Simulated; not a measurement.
System: propyl chloride, C3H7Cl (charge 0, singlet). SMILES: CCCCl
Coordinates optimised at B3LYP-D3(BJ)/def2-TZVP:
```
C
H 1 1.0920
H 1 1.0920 2 106.81
C 1 1.5158 2 109.09 3 117.79
H 4 1.0883 1 111.73 2 -177.01
H 4 1.0883 5 108.92 1 123.92
C 1 1.5283 2 110.25 3 -119.79
H 7 1.0907 1 110.74 2 58.84
H 7 1.0923 8 107.73 1 -121.98
H 7 1.0923 8 107.73 9 -116.03
Cl 4 1.8082 5 106.18 6 113.97
```

Wanted: enthalpy of formation at 298 K, in kcal/mol. Terms: non-relativistic; UHF or UKS for open shells; no dispersion term unless named; no spin-orbit coupling. First-principles rows: single points at B3LYP-D3(BJ) geometries, with unscaled harmonic terms from B3LYP/6-31G* at its own minima, enthalpies of formation by atomisation with measured atoms.

```tsv
species	coefficient	E at HF/3-21G, Eh	E at wB97M-V/def2-TZVPD, Eh	H(298 K) - E, kcal/mol
CCCCl	+1	-574.33033	-578.69760	64.06
C atom	-3	-37.48107	-37.84643	-
Cl atom	-1	-457.27655	-460.12609	-
H atom	-7	-0.49620	-0.49411	-
```

The atoms take no thermal term, since their enthalpies of formation at 0 K are used: the result is the sum of coefficient times E, plus the molecule's thermal term, plus number times (enthalpy of formation minus H(298) - H(0)) over the atoms. Measured values of the atoms (G2/97 table in ASE), kcal/mol:

```
atom  number  enthalpy of formation of the gas at 0 K  H(298) - H(0) of the element's standard state
----  ------  ---------------------------------------  ---------------------------------------------
C          3                                   169.98                                           0.25
Cl         1                                    28.59                                           1.10
H          7                                    51.63                                           1.01
```

Measured values: G2/97 table in ASE (Curtiss et al.); they hold spin-orbit and core effects, anharmonicity and other conformers.  Value to compare with, the measured value: -31.5 kcal/mol. 1 Eh = 627.5095 kcal/mol.

**Question.** Compute it at each level from the table, and compare with the measured value.

**Answer.** 
- HF/3-21G: the sum of coefficient times E is -1.13717 Eh, or -713.58 kcal/mol; the thermal terms add 64.06; the atoms' measured terms add 891.02. Result: 241.5 kcal/mol. Its error against the measured value is 273.0 kcal/mol.
- wB97M-V/def2-TZVPD: the sum of coefficient times E is -1.57345 Eh, or -987.35 kcal/mol; the thermal terms add 64.06; the atoms' measured terms add 891.02. Result: -32.3 kcal/mol. Its error against the measured value is -0.8 kcal/mol.
